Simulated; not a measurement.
# CHP₂ (quartet): one geometry, many settings at a displaced geometry (v2)

Aim: run CHP₂ (quartet) at one geometry under a spread of methods and options, and see what each costs and gives.

The runs use an electronic-structure code, Gaussian basis; the settings change from run to run.

24 further runs of the same task are left out: 2 for a known fault of the program, 12 that didn't finish, 10 set aside as unsound or not needed.

## (1) The geometry

The geometry is a PBE0/def2-TZVP stationary point (not a proven minimum) with its atoms shifted at random (size 0.100 Å).

4 atoms, charge 0, spin multiplicity 4.

Atoms are counted from 1 here; the program's logs count them from 0.

Bond lengths: C1–P2 1.651 Å, C1–H4 1.125 Å, P2–P3 2.139 Å. Angles: P2–C1–H4 143.9°, C1–P2–P3 102.4°.

Coordinates:

```xyz
4

C     0.10465   -0.75484    1.58984
P    -0.06022    0.58101    0.63315
P     0.01640   -0.25196   -1.33603
H     0.09951   -1.11703    2.65481
```

## (2) BCCD on UHF/cc-pVDZ

in.yaml reads:

```yaml
crystal:
  periodic: [false, false, false]
  atoms:
    - {symbol: C, position_ang: [0.104654, -0.754845, 1.589838]}
    - {symbol: P, position_ang: [-0.060220, 0.581014, 0.633147]}
    - {symbol: P, position_ang: [0.016400, -0.251958, -1.336031]}
    - {symbol: H, position_ang: [0.099509, -1.117032, 2.654805]}
basis:
  gaussian: {orbitals: cc-pVDZ, fitting: {mean_field: def2-universal-jkfit}}
magnetization: {spin_polarized: true, initial_magnetization: 3}
correlation: {method: bccd, electrons: outside_noble_gas}
accuracy: high
```

Command:

```sh
$ dft run in.yaml --threads 1 --pin off --events-out ev --progress --plain --max-ram 2393MiB
```

The log of the run:

```text
Functional definition: HF
  name "HF"
  cite "Fock, Z. Phys. 61, 126 (1930) doi:10.1007/BF01340294"
  parent pbe
  exchange = exact_x
  correlation = 0
349 factors; integrals over basis functions are off by at most 2.7e-1 eV
mean field evaluation 1: about -19584.9544 eV, gradient 1.3e1 eV
mean field evaluation 2: about -19586.4122 eV, gradient 9.6e0 eV
mean field evaluation 4: about -19587.5104 eV, gradient 1.9e0 eV
mean field evaluation 8: about -19587.7682 eV, gradient 6.0e-3 eV
mean field evaluation 16: about -19587.7455 eV, gradient 6.5e-1 eV
mean field evaluation 32: about -19584.3085 eV, gradient 5.0e-1 eV
mean field evaluation 64: about -19584.1647 eV, gradient 8.3e-1 eV
mean field evaluation 96: about -19584.0339 eV, gradient 4.7e-1 eV
mean field -19587.76816160 eV, -719.8372028728 hartree, gradient 2.7e-8 eV, S^2 4.172773; 4 other end points of the search recorded, 0 dependent functions left out
determinant -19587.76816160 eV, -719.8372028728 hartree, with singles and doubles -19596.60664425 eV, -720.1620111193 hartree
determinant -19584.55221138 eV, -719.7190188818 hartree, with singles and doubles -19593.90931328 eV, -720.0628860343 hartree
determinant -19584.29890211 eV, -719.7097099380 hartree, with singles and doubles -19593.09413336 eV, -720.0329287248 hartree
11 core orbitals not correlated: weight in the atoms' cores, before any rotation towards them, 1.000 or more for the frozen orbitals, at most 0.000 for the correlated occupied ones
reference -19587.76816160 eV, -719.8372028728 hartree; 9, 6 occupied and 35, 38 virtual orbitals, 349 factors
second order -7.36975451 eV of doubles, -0.00000000 eV of singles
cycle   1  -8.80900012 eV  change    2.9e-2 eV  update   3.0e-2
cycle   2  -8.82153240 eV  change   -1.3e-2 eV  update   1.1e-2
cycle   3  -8.80871464 eV  change    1.3e-2 eV  update   8.8e-3
cycle   4  -8.80734207 eV  change    1.4e-3 eV  update   5.5e-3
cycle   5  -8.80754644 eV  change   -2.0e-4 eV  update   2.8e-3
cycle   6  -8.80826512 eV  change   -7.2e-4 eV  update   1.4e-3
cycle   7  -8.80849473 eV  change   -2.3e-4 eV  update   7.7e-4
cycle   8  -8.80860308 eV  change   -1.1e-4 eV  update   4.2e-4
cycle   9  -8.80853582 eV  change    6.7e-5 eV  update   2.2e-4
cycle  10  -8.80853079 eV  change    5.0e-6 eV  update   9.6e-5
cycle  11  -8.80851101 eV  change    2.0e-5 eV  update   3.7e-5
cycle  12  -8.80850150 eV  change    9.5e-6 eV  update   1.5e-5
cycle  13  -8.80849911 eV  change    2.4e-6 eV  update   7.7e-6
cycle  14  -8.80850018 eV  change   -1.1e-6 eV  update   3.5e-6
cycle  15  -8.80850155 eV  change   -1.4e-6 eV  update   1.7e-6
cycle  16  -8.80850230 eV  change   -7.5e-7 eV  update   8.8e-7
cycle  17  -8.80850254 eV  change   -2.3e-7 eV  update   4.8e-7
cycle  18  -8.80850256 eV  change   -2.4e-8 eV  update   2.5e-7
cycle  19  -8.80850262 eV  change   -6.0e-8 eV  update   1.3e-7
cycle  20  -8.80850262 eV  change    2.4e-9 eV  update   8.0e-8
cycle  21  -8.80850260 eV  change    2.2e-8 eV  update   5.2e-8
cycle  22  -8.80850267 eV  change   -7.0e-8 eV  update   1.1e-7
cycle  23  -8.80850272 eV  change   -5.5e-8 eV  update   4.9e-8
cycle  24  -8.80850275 eV  change   -2.6e-8 eV  update   2.6e-8
cycle  25  -8.80850276 eV  change   -1.2e-8 eV  update   1.2e-8
cycle  26  -8.80850276 eV  change  -3.7e-10 eV  update   6.8e-9
cycle  27  -8.80850276 eV  change    1.1e-9 eV  update   4.0e-9
cycle  28  -8.80850276 eV  change    1.4e-9 eV  update   2.3e-9
cycle  29  -8.80850276 eV  change   4.1e-10 eV  update   1.3e-9
Total energy: -19596.57666436 eV, -720.1609093785 hartree
```

It took 7 s on 1 thread of Arm Neoverse V1, shared host.

From the report: ⟨S²⟩ of the determinant 4.173 (pure quartet: 3.75); correlation -8.8085 eV; largest double amplitude 0.09.

## (3) CASCI(3,5)/STO-3G

in.yaml reads:

```yaml
crystal:
  periodic: [false, false, false]
  atoms:
    - {symbol: C, position_ang: [0.104654, -0.754845, 1.589838]}
    - {symbol: P, position_ang: [-0.060220, 0.581014, 0.633147]}
    - {symbol: P, position_ang: [0.016400, -0.251958, -1.336031]}
    - {symbol: H, position_ang: [0.099509, -1.117032, 2.654805]}
basis:
  gaussian: {orbitals: STO-3G}
magnetization: {spin_polarized: false, initial_magnetization: 3}
correlation: {active_space: {window: {electrons: 3, orbitals: 5}, fixed_orbitals: true}}
output: {forces: true}
```

Same command.

The log of the run:

```text
Functional definition: HF
  name "HF"
  cite "Fock, Z. Phys. 61, 126 (1930) doi:10.1007/BF01340294"
  parent pbe
  exchange = exact_x
  correlation = 0
268 factors; integrals over basis functions are off by at most 2.5e-5 eV
mean field evaluation 1: about -19363.8039 eV, gradient 8.6e0 eV
mean field evaluation 2: about -19363.8408 eV, gradient 8.6e0 eV
mean field evaluation 4: about -19365.0124 eV, gradient 1.9e0 eV
mean field evaluation 8: about -19365.1125 eV, gradient 6.7e-2 eV
mean field evaluation 16: about -19364.2281 eV, gradient 5.7e0 eV
mean field -19365.11198973 eV, -711.6547394782 hartree, gradient 6.1e-6 eV, S^2 3.750000; 3 other end points of the search recorded, 0 dependent functions left out
reference -19365.11198973 eV, -711.6547394782 hartree; 20, 17 occupied and 4, 7 virtual orbitals, 268 factors
state -19365.11926650 eV, -711.6550068944 hartree
the calculation of the forces begins
mean field evaluation 32: about -19365.1120 eV, gradient 6.1e-6 eV
Total energy: -19365.11926650 eV, -711.6550068944 hartree
Atom 0 at     0.104654    -0.754845     1.589838 Å, force    -0.334452     0.913199    -0.620988 eV/Å
Atom 1 at    -0.060220     0.581014     0.633147 Å, force     0.195677    -1.540172     2.502582 eV/Å
Atom 2 at     0.016400    -0.251958    -1.336031 Å, force     0.084283    -0.401090    -0.326824 eV/Å
Atom 3 at     0.099509    -1.117032     2.654805 Å, force     0.054493     1.028063    -1.554771 eV/Å
Dipole moment:     0.002130    -0.054257     0.004222 e Å
```

It took 0.33 s on 1 thread of Arm Neoverse V1, shared host.

From the report: 10 determinants; active occupations 1.00, 1.00, 1.00, 0.00, 0.00.

## (4) BCCD(T) on UHF/6-31G*

Changes to in.yaml since step 3:

```diff
@@ -8,5 +8,5 @@
 basis:
-  gaussian: {orbitals: STO-3G}
-magnetization: {spin_polarized: false, initial_magnetization: 3}
-correlation: {active_space: {window: {electrons: 3, orbitals: 5}, fixed_orbitals: true}}
+  gaussian: {orbitals: "6-31G*"}
+magnetization: {spin_polarized: true, initial_magnetization: 3}
+correlation: {method: bccd_t, electrons: outside_noble_gas}
 output: {forces: true}
```

Same command.

The log of the run:

```text
Functional definition: HF
  name "HF"
  cite "Fock, Z. Phys. 61, 126 (1930) doi:10.1007/BF01340294"
  parent pbe
  exchange = exact_x
  correlation = 0
508 factors; integrals over basis functions are off by at most 7.8e-4 eV
mean field evaluation 1: about -19584.0565 eV, gradient 1.2e1 eV
mean field evaluation 2: about -19584.1049 eV, gradient 1.2e1 eV
mean field evaluation 4: about -19586.0160 eV, gradient 3.7e0 eV
mean field evaluation 8: about -19586.6177 eV, gradient 5.6e-1 eV
mean field evaluation 16: about -19586.6327 eV, gradient 1.3e-6 eV
mean field evaluation 32: about -19586.6318 eV, gradient 3.8e-1 eV
mean field evaluation 64: about -19583.0814 eV, gradient 5.3e-2 eV
mean field evaluation 96: about -19583.3746 eV, gradient 9.3e-2 eV
mean field evaluation 128: about -19583.0636 eV, gradient 1.2e-2 eV
mean field evaluation 160: about -19580.6180 eV, gradient 1.3e1 eV
mean field -19586.63267862 eV, -719.7954746430 hartree, gradient 1.3e-6 eV, S^2 4.185908; 2 other end points of the search recorded, 0 dependent functions left out
determinant -19586.63267862 eV, -719.7954746430 hartree, with singles and doubles -19594.94504127 eV, -720.1009483361 hartree
determinant -19583.37499565 eV, -719.6757570018 hartree, with singles and doubles -19592.19972999 eV, -720.0000600073 hartree
11 core orbitals not correlated: weight in the atoms' cores, before any rotation towards them, 1.000 or more for the frozen orbitals, at most 0.000 for the correlated occupied ones
reference -19586.63267862 eV, -719.7954746430 hartree; 9, 6 occupied and 35, 38 virtual orbitals, 508 factors
second order -6.88110358 eV of doubles, -0.00000000 eV of singles
cycle   1  -8.28523999 eV  change    2.7e-2 eV  update   3.0e-2
cycle   2  -8.29566655 eV  change   -1.0e-2 eV  update   1.1e-2
cycle   3  -8.28198179 eV  change    1.4e-2 eV  update   9.0e-3
cycle   4  -8.28144078 eV  change    5.4e-4 eV  update   5.7e-3
cycle   5  -8.28141231 eV  change    2.8e-5 eV  update   3.1e-3
cycle   6  -8.28215869 eV  change   -7.5e-4 eV  update   1.6e-3
cycle   7  -8.28257699 eV  change   -4.2e-4 eV  update   8.2e-4
cycle   8  -8.28269160 eV  change   -1.1e-4 eV  update   4.2e-4
cycle   9  -8.28261390 eV  change    7.8e-5 eV  update   2.3e-4
cycle  10  -8.28259083 eV  change    2.3e-5 eV  update   9.7e-5
cycle  11  -8.28256752 eV  change    2.3e-5 eV  update   3.7e-5
cycle  12  -8.28255644 eV  change    1.1e-5 eV  update   1.5e-5
cycle  13  -8.28255335 eV  change    3.1e-6 eV  update   7.3e-6
cycle  14  -8.28255465 eV  change   -1.3e-6 eV  update   3.3e-6
cycle  15  -8.28255506 eV  change   -4.1e-7 eV  update   1.6e-6
cycle  16  -8.28255554 eV  change   -4.7e-7 eV  update   7.8e-7
perturbative correction -0.43685546 eV, -0.0160541422 hartree
the calculation of the forces begins
Total energy: -19595.35208963 eV, -720.1159070870 hartree
Atom 0 at     0.104654    -0.754845     1.589838 Å, force    -0.051786    -0.768942     1.258447 eV/Å
Atom 1 at    -0.060220     0.581014     0.633147 Å, force    -0.040157     0.404983     0.487287 eV/Å
Atom 2 at     0.016400    -0.251958    -1.336031 Å, force     0.040268    -0.198940    -0.565423 eV/Å
Atom 3 at     0.099509    -1.117032     2.654805 Å, force     0.051675     0.562899    -1.180310 eV/Å
Dipole moment:    -0.003770    -0.040289     0.196829 e Å
```

Wall time 13 s (1 thread of Arm Neoverse V1, shared host).

From the report: ⟨S²⟩ of the determinant 4.186 (pure quartet: 3.75); correlation -8.7194 eV; largest double amplitude 0.09.

[end of part 1 of 2]
